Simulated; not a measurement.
**AlH₂+ (triplet): one geometry, many settings at scale of all distances = 1.318**

Aim: run AlH₂+ (triplet) at one geometry under a spread of methods and options, and see what each costs and gives.

Computed with an electronic-structure code, Gaussian basis. Level: the settings change from run to run.

14 further runs of the same task are left out: 1 for a known fault of the program, 12 that didn't finish, 1 set aside as unsound or not needed.

## 1. What is computed

The geometry derives from a PBE0/def2-TZVP stationary point (not a proven minimum). All distances are scaled together.

3 atoms, charge 1, spin multiplicity 3.

Atoms are counted from 1 here; the program's logs count them from 0.

No contacts short enough for the rule that draws bonds.

As a file:

```xyz
3
charge 1, multiplicity 3
Al    0.0000    0.0000   -0.1346
H     0.0000    1.1856    1.8010
H     0.0000   -1.1856    1.8010
```

## 2. HF/6-31G*

in.yaml

```yaml
crystal:
  periodic: [false, false, false]
  atoms:
    - {symbol: Al, position_ang: [0.000000, 0.000000, -0.134562]}
    - {symbol: H, position_ang: [0.000000, 1.185645, 1.801041]}
    - {symbol: H, position_ang: [0.000000, -1.185645, 1.801041]}
basis:
  gaussian: {orbitals: "6-31G*"}
total_charge: 1
magnetization: {spin_polarized: true, initial_magnetization: 2}
hamiltonian: {xc: hf}
output: {orbitals: {seedname: orbitals}}
```

Started as:

```console
> dft run in.yaml --threads 1 --pin off --events-out ev --progress --plain --max-ram 2393MiB
```

The log of the run:

```text
Functional definition: HF
  name "HF"
  cite "Fock, Z. Phys. 61, 126 (1930) doi:10.1007/BF01340294"
  parent pbe
  exchange = exact_x
  correlation = 0
230 factors; integrals over basis functions are off by at most 3.6e-4 eV
mean field evaluation 1: about -6601.9955 eV, gradient 5.6e0 eV
mean field evaluation 2: about -6601.9968 eV, gradient 5.6e0 eV
mean field evaluation 4: about -6602.8416 eV, gradient 1.2e0 eV
mean field evaluation 8: about -6602.8919 eV, gradient 3.3e-4 eV
mean field -6602.89192388 eV, -242.6518026018 hartree, gradient 5.8e-6 eV, S^2 2.099676; 0 other end points of the search recorded, 0 dependent functions left out
reference -6602.89192388 eV, -242.6518026018 hartree; 8, 6 occupied and 15, 17 virtual orbitals, 230 factors
Total energy: -6602.89192388 eV, -242.6518026018 hartree
```

Run time: 0.51 s. Hardware: 1 thread of Intel Xeon at 2.50GHz, shared host.

From the report: ⟨S²⟩ of the determinant 2.100 (pure triplet: 2.00).

## 3. MRCISD+Q(2,8)/cc-pVDZ

in.yaml

```yaml
crystal:
  periodic: [false, false, false]
  atoms:
    - {symbol: Al, position_ang: [0.000000, 0.000000, -0.134562]}
    - {symbol: H, position_ang: [0.000000, 1.185645, 1.801041]}
    - {symbol: H, position_ang: [0.000000, -1.185645, 1.801041]}
basis:
  gaussian: {orbitals: cc-pVDZ}
total_charge: 1
magnetization: {spin_polarized: false, initial_magnetization: 2}
correlation: {method: fic_mrcisd_q, electrons: valence, active_space: {window: {electrons: 2, orbitals: 8}}}
```

Launched as before.

The log of the run, shortened:

```text
Functional definition: HF
  name "HF"
  cite "Fock, Z. Phys. 61, 126 (1930) doi:10.1007/BF01340294"
  parent pbe
[...]
267 factors; integrals over basis functions are off by at most 1.1e-3 eV
[...]
mean field -6603.15557885 eV, -242.6614917433 hartree, gradient 1.6e-6 eV, S^2 2.000000; 0 other end points of the search recorded, 0 dependent functions left out
reference -6603.15557885 eV, -242.6614917433 hartree; 8, 6 occupied and 20, 22 virtual orbitals, 267 factors
state -6603.16667141 eV, -242.6618993872 hartree
contracted CI cycle   1: correlation 0.00000000 eV, 0.0000000000 hartree, residual 5.77e0 eV
contracted CI cycle   2: correlation -1.06983025 eV, -0.0393155365 hartree, residual 2.95e0 eV
contracted CI cycle   3: correlation -1.33403090 eV, -0.0490247312 hartree, residual 1.40e0 eV
contracted CI cycle   4: correlation -1.39492135 eV, -0.0512624142 hartree, residual 5.46e-1 eV
contracted CI cycle   5: correlation -1.40279178 eV, -0.0515516469 hartree, residual 2.34e-1 eV
contracted CI cycle   6: correlation -1.40415660 eV, -0.0516018033 hartree, residual 1.16e-1 eV
contracted CI cycle   7: correlation -1.40455647 eV, -0.0516164981 hartree, residual 5.99e-2 eV
contracted CI cycle   8: correlation -1.40466634 eV, -0.0516205358 hartree, residual 3.13e-2 eV
contracted CI cycle   9: correlation -1.40469123 eV, -0.0516214505 hartree, residual 1.24e-2 eV
contracted CI cycle  10: correlation -1.40469453 eV, -0.0516215719 hartree, residual 4.51e-3 eV
contracted CI cycle  11: correlation -1.40469494 eV, -0.0516215868 hartree, residual 1.65e-3 eV
contracted CI cycle  12: correlation -1.40469500 eV, -0.0516215891 hartree, residual 7.22e-4 eV
state -6603.16667141 eV, -242.6618993872 hartree; corrected -6604.71297090 eV, -242.7187248453 hartree
WARN: 4 active orbitals are nearly empty or full. The corrections depend on them more than the energy does, and are more stable in an active space without them
Total energy: -6604.71297090 eV, -242.7187248453 hartree
```

Wall time 9.5 s (1 thread of Intel Xeon at 2.50GHz, shared host).

From the report: 20 determinants; active occupations 1.00, 1.00, 0.00, 0.00, 0.00, 0.00, 0.00, 0.00. The report marks this result as in doubt.

## 4. BCCD/cc-pVTZ-DK

in.yaml

```yaml
crystal:
  periodic: [false, false, false]
  atoms:
    - {symbol: Al, position_ang: [0.000000, 0.000000, -0.134562]}
    - {symbol: H, position_ang: [0.000000, 1.185645, 1.801041]}
    - {symbol: H, position_ang: [0.000000, -1.185645, 1.801041]}
basis:
  gaussian: {orbitals: cc-pVTZ-DK, point_charges: [{charge: -0.50, position_ang: [3.087, 0.410, 0.247]}]}
total_charge: 1
magnetization: {spin_polarized: true, initial_magnetization: 2}
hamiltonian: {xc: {name: PBE}}
correlation: {method: bccd, electrons: outside_noble_gas}
output: {forces: true}
```

Same command.

The log of the run, shortened:

```text
Functional definition: PBE
  name "PBE"
  cite "Perdew, Burke & Ernzerhof, Phys. Rev. Lett. 77, 3865 (1996) doi:10.1103/PhysRevLett.77.3865"
  parent pbe
[...]
366 factors; integrals over basis functions are off by at most 1.0e-3 eV
[...]
mean field -6627.62192698 eV, -243.5606134531 hartree, gradient 4.1e-6 eV, S^2 2.021151; 0 other end points of the search recorded, 0 dependent functions left out
5 core orbitals not correlated: weight in the atoms' cores, before any rotation towards them, 1.000 or more for the frozen orbitals, at most 0.000 for the correlated occupied ones
reference -6617.46231582 eV, -243.1872546294 hartree; 3, 1 occupied and 54, 56 virtual orbitals, 366 factors
second order -1.06768327 eV of doubles, -0.17309142 eV of singles
cycle   1  -1.45909873 eV  change   -2.2e-1 eV  update   5.4e-2
[...]
cycle  14  -1.62938443 eV  change   -5.4e-7 eV  update   9.5e-7
[...]
Total energy: -6619.09170025 eV, -243.2471334027 hartree
Relativity: scalar
Atom 0 at     0.000000     0.000000    -0.134562 Å, force     0.795440     0.100111     1.263157 eV/Å
Atom 1 at     0.000000     1.185645     1.801041 Å, force     0.005177    -0.203051    -0.580507 eV/Å
Atom 2 at     0.000000    -1.185645     1.801041 Å, force     0.006483     0.210637    -0.590201 eV/Å
Dipole moment:     0.181651     0.028400    -0.060193 e Å
```

Run time: 12 s. Hardware: 1 thread of Intel Xeon at 2.50GHz, shared host; peak memory 0.27 GiB.

From the report: ⟨S²⟩ of the determinant 2.021 (pure triplet: 2.00); correlation -1.6294 eV; largest double amplitude 0.10.

## 5. CISD/aug-cc-pVTZ

in.yaml

```yaml
crystal:
  periodic: [false, false, false]
  atoms:
    - {symbol: Al, position_ang: [0.000000, 0.000000, -0.134562]}
    - {symbol: H, position_ang: [0.000000, 1.185645, 1.801041]}
    - {symbol: H, position_ang: [0.000000, -1.185645, 1.801041]}
basis:
  gaussian: {orbitals: aug-cc-pVTZ}
total_charge: 1
magnetization: {spin_polarized: false, initial_magnetization: 2}
correlation: {active_space: {ras: {orbitals: [1, 2, 88], electrons: 4, max_holes: 2, max_particles: 2}, fixed_orbitals: true}}
```

Launched as before.

The log of the run:

```text
Functional definition: HF
  name "HF"
  cite "Fock, Z. Phys. 61, 126 (1930) doi:10.1007/BF01340294"
  parent pbe
  exchange = exact_x
  correlation = 0
549 factors; integrals over basis functions are off by at most 9.1e-4 eV
mean field evaluation 1: about -6602.5333 eV, gradient 5.0e0 eV
mean field evaluation 2: about -6602.5341 eV, gradient 5.0e0 eV
mean field evaluation 4: about -6603.2114 eV, gradient 1.7e0 eV
mean field evaluation 8: about -6603.4008 eV, gradient 2.5e-1 eV
mean field -6603.40347739 eV, -242.6706018463 hartree, gradient 2.1e-6 eV, S^2 2.000000; 0 other end points of the search recorded, 0 dependent functions left out
reference -6603.40347739 eV, -242.6706018463 hartree; 8, 6 occupied and 88, 90 virtual orbitals, 549 factors
state -6605.01843437 eV, -242.7299504207 hartree
Total energy: -6605.01843437 eV, -242.7299504207 hartree
```

Wall time 16 s (1 thread of Intel Xeon at 2.50GHz, shared host); peak memory 0.34 GiB.

From the report: 25,940 determinants.

## 6. CASSCF(4,6)/cc-pVDZ

in.yaml

```yaml
crystal:
  periodic: [false, false, false]
  atoms:
    - {symbol: Al, position_ang: [0.000000, 0.000000, -0.134562]}
    - {symbol: H, position_ang: [0.000000, 1.185645, 1.801041]}
    - {symbol: H, position_ang: [0.000000, -1.185645, 1.801041]}
basis:
  gaussian: {orbitals: cc-pVDZ}
total_charge: 1
magnetization: {spin_polarized: false, initial_magnetization: 2}
hamiltonian: {pseudopotentials: {relativity: none}}
correlation: {active_space: {window: {electrons: 4, orbitals: 6}}}
output: {forces: true}
```

Same command.

The log of the run, shortened:

```text
Functional definition: HF
  name "HF"
  cite "Fock, Z. Phys. 61, 126 (1930) doi:10.1007/BF01340294"
  parent pbe
[...]
267 factors; integrals over basis functions are off by at most 1.1e-3 eV
[...]
mean field -6603.15557885 eV, -242.6614917433 hartree, gradient 1.6e-6 eV, S^2 2.000000; 0 other end points of the search recorded, 0 dependent functions left out
reference -6603.15557885 eV, -242.6614917433 hartree; 8, 6 occupied and 20, 22 virtual orbitals, 267 factors
state -6604.31097614 eV, -242.7039518103 hartree
[...]
Total energy: -6604.31097614 eV, -242.7039518103 hartree
Atom 0 at     0.000000     0.000000    -0.134562 Å, force    -0.000000     0.000000     0.570644 eV/Å
Atom 1 at     0.000000     1.185645     1.801041 Å, force     0.000000     0.042942    -0.285322 eV/Å
Atom 2 at     0.000000    -1.185645     1.801041 Å, force    -0.000000    -0.042942    -0.285322 eV/Å
Dipole moment:    -0.000000     0.000000    -0.052892 e Å
```

Wall time 1 s (1 thread of Intel Xeon at 2.50GHz, shared host).

From the report: 225 determinants; active occupations 1.89, 1.00, 0.99, 0.05, 0.04, 0.04.

## 7. BCCD(T) on UHF/6-31G

in.yaml

```yaml
crystal:
  periodic: [false, false, false]
  atoms:
    - {symbol: Al, position_ang: [0.000000, 0.000000, -0.134562]}
    - {symbol: H, position_ang: [0.000000, 1.185645, 1.801041]}
    - {symbol: H, position_ang: [0.000000, -1.185645, 1.801041]}
basis:
  gaussian: {orbitals: 6-31G, point_charges: [{charge: -0.50, position_ang: [4.575, 0.292, -0.728]}]}
total_charge: 1
magnetization: {spin_polarized: true, initial_magnetization: 2}
correlation: {method: bccd_t, electrons: outside_noble_gas}
```

Same command.

The log of the run, shortened:

```text
Functional definition: HF
  name "HF"
  cite "Fock, Z. Phys. 61, 126 (1930) doi:10.1007/BF01340294"
  parent pbe
[...]
203 factors; integrals over basis functions are off by at most 1.5e-4 eV
[...]
mean field -6604.35940832 eV, -242.7057316602 hartree, gradient 5.3e-6 eV, S^2 2.103695; 0 other end points of the search recorded, 0 dependent functions left out
5 core orbitals not correlated: weight in the atoms' cores, before any rotation towards them, 1.000 or more for the frozen orbitals, at most 0.000 for the correlated occupied ones
reference -6604.35940832 eV, -242.7057316602 hartree; 3, 1 occupied and 9, 11 virtual orbitals, 203 factors
second order -0.47957073 eV of doubles, -0.00000000 eV of singles
cycle   1  -0.70351484 eV  change   -2.2e-1 eV  update   6.4e-2
[...]
cycle  12  -0.97626388 eV  change   -6.8e-7 eV  update   2.1e-6
perturbative correction -0.00423488 eV, -0.0001556289 hartree
Total energy: -6605.33990708 eV, -242.7417643250 hartree
```

Run time: 0.88 s. Hardware: 1 thread of Intel Xeon at 2.50GHz, shared host.

From the report: ⟨S²⟩ of the determinant 2.104 (pure triplet: 2.00); correlation -0.9805 eV; largest double amplitude 0.12.

## 8. All runs side by side

Where basis and cores are those of an earlier FCI/aug-cc-pVTZ run (-6605.0562 eV), and the state is the same kind, the miss against it is given. † marks a result that the program doubts.

```
                                                   level         correlated  functions  energy (eV)  from FCI (meV)    time
                                               HF/6-31G*                            23   -6602.8919                  0.51 s
                                 MRCISD+Q(2,8)/cc-pVDZ †            valence         28   -6604.7130                   9.5 s
BCCD/cc-pVTZ-DK (beside a point charge, on PBE orbitals)  outside noble gas         62   -6619.0917                    12 s
                                        CISD/aug-cc-pVTZ  outside noble gas         96   -6605.0184            37.8    16 s
                                     CASSCF(4,6)/cc-pVDZ                            28   -6604.3110                     1 s
            BCCD(T) on UHF/6-31G (beside a point charge)  outside noble gas         17   -6605.3399                  0.88 s
```

## 9. Outcome

| quantity | value |
| --- | --- |
| runs | 6 |
| quickest | HF/6-31G*, 0.51 s |
| slowest | CISD/aug-cc-pVTZ, 16 s |

Total energies in different bases, with other cores or another treatment of relativity can't be set against each other. CISD/aug-cc-pVTZ took 30 times as long as HF/6-31G*; the jobs differ in more than the method.
